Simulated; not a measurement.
# Thiophene (C4H4S): Born-Oppenheimer dynamics

Aim: follow thiophene (C4H4S) for 20 steps with a Nosé-Hoover thermostat (300 K) and see how far bonds stretch and how energy moves between motion and potential.

Computed with an electronic-structure code, Gaussian basis. Level: PBE/6-31G* with D3(BJ) with three-body dispersion.

## Step 1: The geometry

An earlier PBE0-D4 in a triple-zeta def2 set relaxation fixed the geometry.

SMILES `c1ccsc1`, 9 atoms, charge 0, spin multiplicity 1.

Atoms are counted from 1 here; the program's logs count them from 0.

Bond lengths: C1–C2 1.417 Å, C1–C5 1.364 Å, C1–H6 1.082 Å, C2–C3 1.364 Å, C2–H7 1.082 Å, C3–S4 1.705 Å, C3–H8 1.079 Å, S4–C5 1.705 Å, C5–H9 1.079 Å. Angles: C2–C1–C5 112.4°, C2–C1–H6 124.1°, C5–C1–H6 123.4°, C1–C2–C3 112.4°, C1–C2–H7 124.1°, C3–C2–H7 123.4°, C2–C3–S4 111.4°, C2–C3–H8 128.2°, S4–C3–H8 120.4°, C3–S4–C5 92.3°, C1–C5–S4 111.4°, C1–C5–H9 128.2°, S4–C5–H9 120.4°.

## Step 2: Dynamics

Contents of in.yaml:

```yaml
crystal:
  periodic: [false, false, false]
  atoms:
    - {symbol: C, position_ang: [0.196375, 0.971471, 0.010174]}
    - {symbol: C, position_ang: [0.977740, -0.206776, 0.103982]}
    - {symbol: C, position_ang: [0.222196, -1.339676, 0.031905]}
    - {symbol: S, position_ang: [-1.432840, -0.973603, -0.149357]}
    - {symbol: C, position_ang: [-1.133415, 0.704495, -0.130860]}
    - {symbol: H, position_ang: [0.602187, 1.973736, 0.045667]}
    - {symbol: H, position_ang: [2.053371, -0.214553, 0.219893]}
    - {symbol: H, position_ang: [0.551971, -2.366284, 0.075841]}
    - {symbol: H, position_ang: [-1.948984, 1.404990, -0.224445]}
basis:
  gaussian: {orbitals: "6-31G*"}
hamiltonian: {xc: {name: PBE}, dispersion: d3bjatm}
md: {timestep: 1 fs, n_steps: 20, ensemble: nvt_nose_hoover, temperature: 300, initial_velocities: maxwell_boltzmann, seed: 33}
```

Started as:

```bash
$ dft run in.yaml --threads 4 --pin off --events-out ev --progress --plain --max-ram 10444MiB
```

The log of the run (excerpt; [...] marks lines left out):

```text
Functional definition: PBE
  name "PBE"
  cite "Perdew, Burke & Ernzerhof, Phys. Rev. Lett. 77, 3865 (1996) doi:10.1103/PhysRevLett.77.3865"
  parent pbe
[...]
1038 factors; their error is unknown
[...]
mean field -15037.38412181 eV, -552.6136737715 hartree, gradient 1.6e-5 eV, S^2 0.000000; 0 other end points of the search recorded, 0 dependent functions left out
[...]
reference -15037.38414570 eV, -552.6136746494 hartree; 22, 22 occupied and 65, 65 virtual orbitals, 1038 factors
md step     0: t =     0.00 fs  T =   300.0 K  F+E_penalty+E_count = -15037.61664523 eV  E_kin = 0.271446 eV  conserved = -15037.34519924 eV  (30 SCF iters)
[...]
md step     5: t =     5.00 fs  T =   240.0 K  F+E_penalty+E_count = -15037.56148383 eV  E_kin = 0.217165 eV  conserved = -15037.34436810 eV  (33 SCF iters, 3 dispersion substeps)
[...]
md step    10: t =    10.00 fs  T =   149.2 K  F+E_penalty+E_count = -15037.47925179 eV  E_kin = 0.135013 eV  conserved = -15037.34451055 eV  (33 SCF iters, 3 dispersion substeps)
[...]
md step    15: t =    15.00 fs  T =    98.9 K  F+E_penalty+E_count = -15037.43295518 eV  E_kin = 0.089460 eV  conserved = -15037.34413917 eV  (33 SCF iters, 3 dispersion substeps)
[...]
md step    19: t =    19.00 fs  T =   143.2 K  F+E_penalty+E_count = -15037.47161136 eV  E_kin = 0.129553 eV  conserved = -15037.34325590 eV  (33 SCF iters, 3 dispersion substeps)
[...]
md step    20: t =    20.00 fs  T =   177.5 K  F+E_penalty+E_count = -15037.50372483 eV  E_kin = 0.160645 eV  conserved = -15037.34453215 eV  (53 SCF iters, 3 dispersion substeps)
Total energy: -15037.50374913 eV, -552.6180699945 hartree
Atom 0 at     0.230475     0.996454    -0.008625 Å, force    -0.625017     0.129066     0.089475 eV/Å
Atom 1 at     1.037191    -0.191241     0.108835 Å, force    -0.802984    -0.147496    -0.050910 eV/Å
Atom 2 at     0.280919    -1.346005     0.035795 Å, force    -1.108193     0.754526     0.007150 eV/Å
Atom 3 at    -1.494059    -1.002740    -0.168103 Å, force     1.952672     0.721630     0.500154 eV/Å
Atom 4 at    -1.131730     0.737607    -0.077482 Å, force     0.510577    -0.756829    -0.538411 eV/Å
Atom 5 at     0.587169     2.040411    -0.059973 Å, force     0.115876    -0.431609     0.167237 eV/Å
Atom 6 at     2.113754    -0.209018     0.295318 Å, force    -0.001411     0.064992    -0.108578 eV/Å
Atom 7 at     0.600663    -2.359319     0.218292 Å, force     0.090210    -0.443508    -0.107293 eV/Å
Atom 8 at    -1.930460     1.450597    -0.256665 Å, force    -0.131730     0.109227     0.041176 eV/Å
Dipole moment:     0.121560     0.083081     0.013894 e Å
```

It took 20 s on 4 threads of AMD EPYC 7R43, shared host.

## Step 3: The trajectory

Step by step, with energies from the first frame:

```csv
time (fs),T (K),potential (meV),conserved (meV),C3–S4 (Å)
0.0,300,0.0,0.00,1.705
1.0,282,17.8,1.63,1.714
2.0,262,37.5,3.01,1.723
3.0,258,39.6,1.94,1.733
4.0,258,38.3,0.48,1.743
5.0,240,55.2,0.83,1.753
6.0,207,86.5,2.15,1.763
7.0,178,113.6,2.89,1.773
8.0,164,125.3,2.49,1.782
9.0,161,127.7,1.37,1.791
10.0,149,137.4,0.69,1.799
11.0,121,163.6,1.62,1.806
12.0,92,191.8,3.22,1.812
13.0,83,199.5,3.02,1.816
14.0,93,189.4,1.46,1.820
15.0,99,183.7,1.06,1.823
16.0,94,189.1,2.07,1.825
17.0,93,191.7,3.05,1.826
18.0,109,176.8,3.01,1.825
19.0,143,145.0,1.94,1.823
20.0,178,112.9,0.67,1.819
```

Positions (Å) and forces (eV/Å) at 20.0 fs:

```xyz
9

C     0.230    0.996   -0.009   -0.625    0.129    0.089
C     1.037   -0.191    0.109   -0.803   -0.147   -0.051
C     0.281   -1.346    0.036   -1.108    0.755    0.007
S    -1.494   -1.003   -0.168    1.953    0.722    0.500
C    -1.132    0.738   -0.077    0.511   -0.757   -0.538
H     0.587    2.040   -0.060    0.116   -0.432    0.167
H     2.114   -0.209    0.295   -0.001    0.065   -0.109
H     0.601   -2.359    0.218    0.090   -0.444   -0.107
H    -1.930    1.451   -0.257   -0.132    0.109    0.041
```

## Step 4: What came out

| quantity | value |
| --- | --- |
| length | 20 steps of 1.0 fs |
| temperature, first and last frame | 300, 178 K |
| temperature, second half | mean 114 K, from 83 to 178 K |
| swing of the potential | 200 meV |
| largest change of the conserved energy | 3.22 meV |
| range of C3–S4 | 1.705 to 1.826 Å |

What this shows: From 300 K at the start the temperature swings between 83 and 300 K: with 9 atoms it has no steady value yet; starting near a minimum, about half of the kinetic energy flows into the potential. The conserved energy moves by 3.22 meV, 1.6 % of the potential's swing, so the step is short enough for this stretch. C3–S4 swings most, by 0.12 Å; no bond breaks. A run of 20 fs gives no averages.
